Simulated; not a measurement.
LaSi$_{2}$ in space group I4_1/amd (No. 141; Si on 8e, La on 4a), the unnamed program at the PBE level (PAW), all energies at zero smearing, with the estimated change up to a 700 eV cutoff added, with one set of potentials and settings (totals compare only within such a set). Cell of 6 atoms (4 Si, 2 La): -15047.422 eV.

| element | reference phase | E (eV/atom) |
|---|---|---|
| Si | Fd-3m, 2 atoms in the cell | -635.8096 |
| La | P6_3/mmc, 4 atoms in the cell | -6250.0953 |

Formation energy per atom, worked out: (-15047.422 − 4×(-635.8096) − 2×(-6250.0953))/6 = -0.665 eV/atom (-64 kJ per mol of atoms), at 0 K, without zero-point energy or fitted corrections.

Measured, for comparison: ΔH_f (eV/atom) -0.59 [room temperature; 298 K; as given in Amanda Wang, Ryan Kingsbury, Matthew McDermott et al., Scientific Reports (2021), doi:10.1038/s41598-021-94550-5] against -0.67. The calculation is for a static lattice.

The workflow started from an entry of the Crystallography Open Database (COD). Its standing as an ambient phase is unchecked. The cell was relaxed with PBE under the symmetry of its start; whether a distortion lowers the energy is not shown. The references are the lowest solids computed at this level, not always the standard phases. Spin–orbit coupling is left out wherever it is not named.

Potentials: the later of the program's two PAW sets.
